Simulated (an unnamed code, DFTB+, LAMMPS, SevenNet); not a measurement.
**Elastic constant C12 of α-quartz (SiO2): levels of theory against measurement**

Reference value: 6.99 GPa (measured, 298 K, no zero-point or thermal correction, C14's sign depends on the axes; as tabulated in Xie et al. (2023), arXiv:2212.00284).

Q: What do ionic model matsui1994, DFTB Si–O set cp2k-nonscc-sid, SevenNet-0, PBE, r²SCAN give, and how far is each from the reference?

A: 
| level (code) | value (GPa) | cell (Å³/atom) | difference (%) |
|---|---|---|---|
| ionic model matsui1994 (rigid ions, LAMMPS) | 16.4 | 12.34 | +135 |
| DFTB Si–O set cp2k-nonscc-sid (DFTB+) | 1.01 | 12.29 | -86 |
| SevenNet-0 | -0.86 | 13.37 | -112 |
| PBE (unnamed code) | 16.9 | 12.56 | +142 |
| r²SCAN (unnamed code) | 8.52 | 12.62 | +22 |

The reference is not for a static lattice or low temperature, so close values are not ranked against it. Off by more than 25 %, or 35 % on the side where a correction would as a rule narrow the miss (bounds picked here): PBE (+142 %), ionic model matsui1994 (+135 %), SevenNet-0 (-112 %), DFTB Si–O set cp2k-nonscc-sid (-86 %).

The measured value isn't corrected to a static lattice, so vibrations enter the comparison.  DFTB Si–O set cp2k-nonscc-sid: this tight-binding set is not self-consistent in the charges. Values are at the level's own equilibrium cell; PBE at the measured cell, which is smaller than PBE's own, so the crystal is under pressure there and PBE's miss in C12 can't be put down to the functional alone. Cutoffs differ between the levels. The unnamed code's density-functional and Hartree–Fock values are scalar-relativistic unless marked +SOC, with PAW data made under PBE.

Empirical potentials (ionic model matsui1994) are fitted to chosen data: where that held the value shown, agreement is built in, and what lay outside the fit can be far off. Machine-learned potentials (SevenNet-0) are trained on DFT data: a solid inside that data is no test of them.

Differences are worked out from the printed values.

The unnamed code is an electronic-structure program.
